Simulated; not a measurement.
# CHSi (doublet): wave-function methods side by side at scale of all distances = 2.390, 6-31G, part 2 of 2

Gaussian basis; 6-31G, core rule «outside noble gas», up to 6 orbitals frozen.

### 10 CCSDTQ on ROHF

in.yaml

```yaml
crystal:
  periodic: [false, false, false]
  atoms:
    - {symbol: Si, position_ang: [0.000000, 0.000000, 3.540646]}
    - {symbol: C, position_ang: [0.000000, 0.000000, -0.480412]}
    - {symbol: H, position_ang: [0.000000, 0.000000, -3.060233]}
basis:
  gaussian: {orbitals: 6-31G}
magnetization: {spin_polarized: false, initial_magnetization: 1}
correlation: {method: ccsdtq, electrons: outside_noble_gas}
```

Launch:

```console
$ dft run in.yaml --threads 1 --pin off --events-out ev --progress --plain --max-ram 2393MiB
```

The program printed:

```text
Functional definition: HF
  name "HF"
  cite "Fock, Z. Phys. 61, 126 (1930) doi:10.1007/BF01340294"
  parent pbe
  exchange = exact_x
  correlation = 0
486 factors; integrals over basis functions are off by at most 6.9e-8 eV
mean field evaluation 1: about -8887.7327 eV, gradient 1.6e1 eV
mean field evaluation 2: about -8887.7330 eV, gradient 1.6e1 eV
mean field evaluation 4: about -8892.7531 eV, gradient 5.4e0 eV
mean field evaluation 8: about -8893.5222 eV, gradient 9.6e-2 eV
mean field evaluation 16: about -8885.7275 eV, gradient 2.1e1 eV
mean field evaluation 32: about -8893.5200 eV, gradient 1.9e-5 eV
mean field evaluation 64: about -8893.7680 eV, gradient 4.3e0 eV
mean field evaluation 96: about -8894.2268 eV, gradient 1.0e-1 eV
mean field evaluation 128: about -8894.2659 eV, gradient 2.4e-2 eV
mean field evaluation 160: about -8894.1397 eV, gradient 1.1e-1 eV
mean field evaluation 192: about -8890.7645 eV, gradient 2.0e-1 eV
mean field evaluation 224: about -8891.0279 eV, gradient 3.6e0 eV
mean field evaluation 256: about -8890.7393 eV, gradient 6.4e-1 eV
mean field evaluation 288: about -8891.4481 eV, gradient 3.6e-2 eV
mean field evaluation 320: about -8894.2645 eV, gradient 4.8e-2 eV
mean field evaluation 352: about -8894.2622 eV, gradient 5.4e-1 eV
mean field evaluation 384: about -8894.2270 eV, gradient 5.4e-6 eV
mean field evaluation 416: about -8893.8858 eV, gradient 2.5e-1 eV
mean field evaluation 448: about -8890.1466 eV, gradient 2.7e0 eV
mean field evaluation 480: about -8890.2165 eV, gradient 1.8e0 eV
mean field evaluation 512: about -8894.2659 eV, gradient 6.8e-3 eV
mean field evaluation 544: about -8894.1791 eV, gradient 4.7e-2 eV
mean field evaluation 576: about -8892.6137 eV, gradient 6.7e0 eV
mean field evaluation 608: about -8893.5139 eV, gradient 1.2e0 eV
mean field evaluation 640: about -8893.5198 eV, gradient 1.8e-1 eV
mean field evaluation 672: about -8887.9723 eV, gradient 6.1e0 eV
mean field evaluation 704: about -8893.8919 eV, gradient 1.2e-1 eV
mean field evaluation 736: about -8890.5676 eV, gradient 1.1e1 eV
mean field evaluation 768: about -8888.0740 eV, gradient 6.1e0 eV
mean field evaluation 800: about -8890.8990 eV, gradient 4.4e-1 eV
mean field evaluation 832: about -8893.5154 eV, gradient 9.5e-4 eV
mean field evaluation 864: about -8891.0268 eV, gradient 1.5e0 eV
mean field evaluation 896: about -8891.0744 eV, gradient 8.9e-1 eV
mean field evaluation 928: about -8876.8137 eV, gradient 5.2e1 eV
mean field evaluation 960: about -8890.4810 eV, gradient 8.3e-1 eV
mean field evaluation 992: about -8890.4994 eV, gradient 6.7e-4 eV
mean field evaluation 1024: about -8894.0621 eV, gradient 3.2e0 eV
mean field evaluation 1056: about -8894.1764 eV, gradient 3.9e-3 eV
mean field evaluation 1088: about -8893.8868 eV, gradient 3.9e-3 eV
mean field evaluation 1120: about -8890.9529 eV, gradient 2.1e0 eV
mean field evaluation 1152: about -8890.5109 eV, gradient 1.7e0 eV
mean field evaluation 1184: about -8894.2658 eV, gradient 6.0e-2 eV
mean field evaluation 1216: about -8893.8903 eV, gradient 1.5e-1 eV
mean field evaluation 1248: about -8890.1420 eV, gradient 7.7e-3 eV
mean field evaluation 1280: about -8889.0646 eV, gradient 8.3e-1 eV
mean field evaluation 1312: about -8888.3798 eV, gradient 3.2e0 eV
mean field evaluation 1344: about -8888.6574 eV, gradient 1.5e0 eV
mean field evaluation 1376: about -8894.2269 eV, gradient 3.2e-2 eV
mean field evaluation 1408: about -8894.2657 eV, gradient 1.1e-1 eV
mean field evaluation 1440: about -8893.7074 eV, gradient 5.0e0 eV
mean field evaluation 1472: about -8889.9317 eV, gradient 4.3e0 eV
mean field evaluation 1504: about -8889.0627 eV, gradient 7.5e-4 eV
mean field evaluation 1536: about -8893.4948 eV, gradient 1.2e-2 eV
mean field evaluation 1568: about -8894.1764 eV, gradient 3.8e-6 eV
mean field -8894.26591959 eV, -326.8582437950 hartree, gradient 2.3e-6 eV, S^2 0.750000; 37 other end points of the search recorded, 0 dependent functions left out
[... 19 lines left out ...]
determinant -8894.26591959 eV, -326.8582437950 hartree, with singles and doubles -8897.03722919 eV, -326.9600875444 hartree
determinant -8894.22696201 eV, -326.8568121305 hartree, with singles and doubles -8897.02733908 eV, -326.9597240893 hartree
determinant -8894.17643331 eV, -326.8549552348 hartree, with singles and doubles -8897.04064676 eV, -326.9602131377 hartree
determinant -8894.13200133 eV, -326.8533223895 hartree, with singles and doubles -8897.01093481 eV, -326.9591212435 hartree
determinant -8893.88679738 eV, -326.8443113108 hartree, with singles and doubles -8896.79666918 eV, -326.9512471268 hartree
determinant -8893.52004362 eV, -326.8308333585 hartree, with singles and doubles -8898.59364169 eV, -327.0172846487 hartree
determinant -8893.51536373 eV, -326.8306613757 hartree, with singles and doubles -8898.69909361 eV, -327.0211599352 hartree
determinant -8893.49480499 eV, -326.8299058560 hartree, with singles and doubles -8898.67718434 eV, -327.0203547845 hartree
determinant -8891.44818851 eV, -326.7546940878 hartree, with singles and doubles -8896.67624371 eV, -326.9468215727 hartree
determinant -8891.10773144 eV, -326.7421825211 hartree, with singles and doubles -8897.02461353 eV, -326.9596239273 hartree
determinant -8890.90289650 eV, -326.7346549760 hartree, with singles and doubles -8897.41501677 eV, -326.9739709817 hartree
determinant -8890.75379336 eV, -326.7291755367 hartree, with singles and doubles -8896.23138501 eV, -326.9304733170 hartree
determinant -8890.73181584 eV, -326.7283678776 hartree, with singles and doubles -8896.21772435 eV, -326.9299712968 hartree
determinant -8890.09222584 eV, -326.7048633787 hartree, with singles and doubles -8896.36868897 eV, -326.9355191442 hartree
determinant -8889.14154658 eV, -326.6699265604 hartree, with singles and doubles -8896.54419141 eV, -326.9419687401 hartree
determinant -8893.52004362 eV, -326.8308333585 hartree, with singles and doubles -8898.76882211 eV, -327.0237224104 hartree
determinant -8893.51536373 eV, -326.8306613757 hartree, with singles and doubles -8898.87753035 eV, -327.0277173646 hartree
determinant -8893.49480499 eV, -326.8299058560 hartree, with singles and doubles -8898.86298615 eV, -327.0271828749 hartree
determinant -8889.14154658 eV, -326.6699265604 hartree, with singles and doubles -8899.89085161 eV, -327.0649562339 hartree
unrestricted determinant -8898.29937672 eV, -327.0064706104 hartree, S^2 2.7051
6 core orbitals not correlated: weight in the atoms' cores, before any rotation towards them, 1.000 or more for the frozen orbitals, at most 0.000 for the correlated occupied ones
[... 1 line left out ...]
second order -14.07912625 eV of doubles, -0.00033137 eV of singles
[... 299 lines left out ...]
the amplitudes didn't converge, or were refused; trying again from first-order amplitudes
[... 299 lines left out ...]
Error: not converged in 300 cycles: update norm 2.499e-3, energy change 2.570e-5 eV, smallest ratio of the change in the update to the step in singles and doubles: 2.2e-3
```

Run time: 11 min. Hardware: 1 thread of Arm Neoverse V1, shared host; peak memory 0.46 GiB.

The run did not converge; it gives no energy for the table.

### 11 CASSCF and MRCISD+Q, 3 electrons in 3 orbitals

Edit in.yaml of step 10 so:

```diff
@@ -9,2 +9,2 @@
 magnetization: {spin_polarized: false, initial_magnetization: 1}
-correlation: {method: ccsdtq, electrons: outside_noble_gas}
+correlation: {method: fic_mrcisd_q, electrons: outside_noble_gas, active_space: {window: {electrons: 3, orbitals: 3}}}
```

The command is unchanged.

The program printed, shortened:

```text
Functional definition: HF
  name "HF"
  cite "Fock, Z. Phys. 61, 126 (1930) doi:10.1007/BF01340294"
  parent pbe
[...]
299 factors; integrals over basis functions are off by at most 2.0e-4 eV
[...]
mean field -8894.26582928 eV, -326.8582404761 hartree, gradient 2.4e-6 eV, S^2 0.750000; 32 other end points of the search recorded, 0 dependent functions left out
reference -8894.26582928 eV, -326.8582404761 hartree; 11, 10 occupied and 13, 14 virtual orbitals, 299 factors
state -8896.79006754 eV, -326.9510045211 hartree
contracted CI cycle   1: correlation 0.00000000 eV, 0.0000000000 hartree, residual 8.04e0 eV
contracted CI cycle   2: correlation -1.94071193 eV, -0.0713198478 hartree, residual 1.43e0 eV
contracted CI cycle   3: correlation -2.00015198 eV, -0.0735042294 hartree, residual 3.84e-1 eV
contracted CI cycle   4: correlation -2.00688250 eV, -0.0737515715 hartree, residual 2.29e-1 eV
[...]
contracted CI cycle   9: correlation -4.27304251 eV, -0.1570314160 hartree, residual 8.61e-3 eV
contracted CI cycle  10: correlation -4.27304440 eV, -0.1570314854 hartree, residual 2.98e-3 eV
contracted CI cycle  11: correlation -4.27304470 eV, -0.1570314964 hartree, residual 1.23e-3 eV
contracted CI cycle  12: correlation -4.27304474 eV, -0.1570314979 hartree, residual 5.15e-4 eV
contracted CI cycle  13: correlation -4.27304475 eV, -0.1570314982 hartree, residual 1.97e-4 eV
state -8895.11670574 eV, -326.8895096094 hartree; corrected -8901.15384750 eV, -327.1113704770 hartree
state -8895.11670574 eV, -326.8895096094 hartree; corrected -8901.15384750 eV, -327.1113704770 hartree
the orbitals are reached from a further start. From the first start the search ends at -8895.82456119 eV, -326.9155228171 hartree
WARN: the results are in doubt because another end's mean lies 1.673 eV lower, and its corrected mean 2.160 eV higher
Total energy: -8901.15384750 eV, -327.1113704770 hartree
In doubt: another end's mean lies 1.673 eV lower, and its corrected mean 2.160 eV higher
```

Run time: 4 s. Hardware: 1 thread of Arm Neoverse V1, shared host.

From the report: 9 determinants; active occupations 1.04, 1.00, 0.96. Mind the lines of doubt at the end of the log.

### 12 CASSCF and NEVPT2, 3 electrons in 3 orbitals

Edit in.yaml of step 11 so:

```diff
@@ -9,2 +9,2 @@
 magnetization: {spin_polarized: false, initial_magnetization: 1}
-correlation: {method: fic_mrcisd_q, electrons: outside_noble_gas, active_space: {window: {electrons: 3, orbitals: 3}}}
+correlation: {method: sc_nevpt2, electrons: outside_noble_gas, active_space: {window: {electrons: 3, orbitals: 3}}}
```

Same command.

The program printed, shortened:

```text
Functional definition: HF
  name "HF"
  cite "Fock, Z. Phys. 61, 126 (1930) doi:10.1007/BF01340294"
  parent pbe
[...]
299 factors; integrals over basis functions are off by at most 2.0e-4 eV
[...]
mean field -8894.26582928 eV, -326.8582404761 hartree, gradient 2.4e-6 eV, S^2 0.750000; 32 other end points of the search recorded, 0 dependent functions left out
reference -8894.26582928 eV, -326.8582404761 hartree; 11, 10 occupied and 13, 14 virtual orbitals, 299 factors
state -8896.79006754 eV, -326.9510045211 hartree
state -8896.79006754 eV, -326.9510045211 hartree; corrected -8898.09829060 eV, -326.9990808319 hartree
state -8895.83126646 eV, -326.9157692315 hartree
state -8895.83126646 eV, -326.9157692315 hartree; corrected -8897.27860339 eV, -326.9689578824 hartree
state -8896.79006754 eV, -326.9510045211 hartree; corrected -8898.09829060 eV, -326.9990808319 hartree
state -8895.82456121 eV, -326.9155228180 hartree
state -8895.82456121 eV, -326.9155228180 hartree; corrected -8897.24760912 eV, -326.9678188642 hartree
state -8896.79006754 eV, -326.9510045211 hartree; corrected -8898.09829060 eV, -326.9990808319 hartree
state -8895.11670574 eV, -326.8895096094 hartree
state -8895.11670574 eV, -326.8895096094 hartree; corrected -8897.86578286 eV, -326.9905363299 hartree
state -8896.79006754 eV, -326.9510045211 hartree; corrected -8898.09829060 eV, -326.9990808319 hartree
[...]
the orbitals are reached from a further start. From the first start the search ends at -8895.82456119 eV, -326.9155228171 hartree
Total energy: -8898.09829060 eV, -326.9990808319 hartree
```

It took 2.7 s on 1 thread of Arm Neoverse V1, shared host.

From the report: 5 determinants; active occupations 1.35, 1.00, 0.65.

### 13 CASSCF and MRCISD+Q, 9 electrons in 9 orbitals

Edit in.yaml of step 12 so:

```diff
@@ -9,2 +9,2 @@
 magnetization: {spin_polarized: false, initial_magnetization: 1}
-correlation: {method: sc_nevpt2, electrons: outside_noble_gas, active_space: {window: {electrons: 3, orbitals: 3}}}
+correlation: {method: fic_mrcisd_q, electrons: outside_noble_gas, active_space: {window: {electrons: 9, orbitals: 9}, shells: [{species: C, l: s, shell: 2}, {species: C, l: p, shell: 2}, {species: H, l: s, shell: 1}, {species: Si, l: s, shell: 3}, {species: Si, l: p, shell: 3}]}}
```

The command is unchanged.

The program printed, shortened:

```text
Functional definition: HF
  name "HF"
  cite "Fock, Z. Phys. 61, 126 (1930) doi:10.1007/BF01340294"
  parent pbe
[...]
486 factors; integrals over basis functions are off by at most 6.9e-8 eV
[...]
mean field -8894.26591959 eV, -326.8582437950 hartree, gradient 2.3e-6 eV, S^2 0.750000; 32 other end points of the search recorded, 0 dependent functions left out
reference -8894.26591959 eV, -326.8582437950 hartree; 11, 10 occupied and 13, 14 virtual orbitals, 486 factors
state -8899.26864409 eV, -327.0420905294 hartree
contracted CI cycle   1: correlation 0.00000000 eV, 0.0000000000 hartree, residual 6.06e0 eV
contracted CI cycle   2: correlation -0.82504562 eV, -0.0303198674 hartree, residual 8.29e-1 eV
contracted CI cycle   3: correlation -0.84146543 eV, -0.0309232842 hartree, residual 1.96e-1 eV
contracted CI cycle   4: correlation -0.84233349 eV, -0.0309551847 hartree, residual 4.05e-2 eV
contracted CI cycle   5: correlation -0.84237226 eV, -0.0309566094 hartree, residual 8.12e-3 eV
contracted CI cycle   6: correlation -0.84237365 eV, -0.0309566606 hartree, residual 2.07e-3 eV
contracted CI cycle   7: correlation -0.84237374 eV, -0.0309566640 hartree, residual 5.21e-4 eV
state -8899.26864409 eV, -327.0420905294 hartree; corrected -8900.12926226 eV, -327.0737176636 hartree
Total energy: -8900.12926226 eV, -327.0737176636 hartree
Checks for a lower state left out: starts, orbital_swaps
```

Wall time 8 s (1 thread of Arm Neoverse V1, shared host); peak memory 0.32 GiB.

From the report: 3,960 determinants; active occupations 1.96, 1.95, 1.36, 1.03, 1.00, 0.97, 0.64, 0.05, 0.04.

### 14 CASSCF and NEVPT2, 9 electrons in 9 orbitals

in.yaml

```yaml
crystal:
  periodic: [false, false, false]
  atoms:
    - {symbol: Si, position_ang: [0.000000, 0.000000, 3.540646]}
    - {symbol: C, position_ang: [0.000000, 0.000000, -0.480412]}
    - {symbol: H, position_ang: [0.000000, 0.000000, -3.060233]}
basis:
  gaussian: {orbitals: 6-31G}
magnetization: {spin_polarized: false, initial_magnetization: 1}
correlation: {method: sc_nevpt2, electrons: outside_noble_gas, active_space: {window: {electrons: 9, orbitals: 9}, shells: [{species: C, l: s, shell: 2}, {species: C, l: p, shell: 2}, {species: H, l: s, shell: 1}, {species: Si, l: s, shell: 3}, {species: Si, l: p, shell: 3}]}}
```

The command is unchanged.

The program printed, shortened:

```text
Functional definition: HF
  name "HF"
  cite "Fock, Z. Phys. 61, 126 (1930) doi:10.1007/BF01340294"
  parent pbe
[...]
486 factors; integrals over basis functions are off by at most 6.9e-8 eV
[...]
mean field -8894.26591959 eV, -326.8582437950 hartree, gradient 2.3e-6 eV, S^2 0.750000; 32 other end points of the search recorded, 0 dependent functions left out
reference -8894.26591959 eV, -326.8582437950 hartree; 11, 10 occupied and 13, 14 virtual orbitals, 486 factors
state -8899.26864409 eV, -327.0420905294 hartree
state -8899.26864409 eV, -327.0420905294 hartree; corrected -8899.80185514 eV, -327.0616856740 hartree
Total energy: -8899.80185514 eV, -327.0616856740 hartree
Checks for a lower state left out: starts, orbital_swaps
```

Wall time 6.5 s (1 thread of Arm Neoverse V1, shared host).

From the report: 3,960 determinants; active occupations 1.96, 1.95, 1.36, 1.03, 1.00, 0.97, 0.64, 0.05, 0.04.

### 15 How many determinants matter

Natural occupations of the CASSCF valence state about the gap (report; correlated orbitals 1 to 9): 1.961, 1.954, 1.359, 1.034, 1.000, 0.967, 0.642, 0.045, 0.039. The count of effectively unpaired electrons, Σ n²(2 − n)², is 4.54; a single determinant of this spin has 1.

### 16 Results

The summary covers parts 1 to 2.

| quantity | value |
| --- | --- |
| RCCSDT(Q) above UHF | 0.222 eV |

In words: The top rung, RCCSDT(Q), ends above the unrestricted Hartree-Fock energy, so it has collapsed or stands on a higher state. 
